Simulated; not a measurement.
System: 1T (CdI2-type) ZrS2. Method: PBEsol (PAW).

Numerical settings: plane-wave cutoff 500 eV, 12×12×6 k mesh (along the axes of the cell as run), gaussian smearing 0.02 eV, scalar-relativistic PAW data made under PBE.

Cell (relaxed at this level):

```
ZrS2
1.0
    1.81366    -3.14135     0.00000
    1.81366     3.14135     0.00000
    0.00000     0.00000     5.88792
Zr S
1 2
Direct
  0.00000   0.00000   0.00000
  0.33333   0.66667   0.24680
  0.66667   0.33333   0.75320
```

Q: Predict the band gap.

A: 
band gap: 0.77 eV (on the SCF k mesh)

Measured, for comparison: band gap 1.7 eV (temperature not stated, not corrected to a static lattice, fundamental, indirect, our sources range from 1.68 to 1.78; as tabulated in Rybak et al. (2022), arXiv:2210.12074).

Note: the cell comes from a level without a dispersion term, which matters for the spacing of layers, chains or molecules; the cell has widely spaced layers and the level no dispersion term, so their spacing and the moduli can rest on weak binding.

Spin–orbit coupling is not included.

Computed values are for the static lattice.

Computing time: roughly 90 core-seconds.

The program is a quantum-chemistry and plane-wave code.
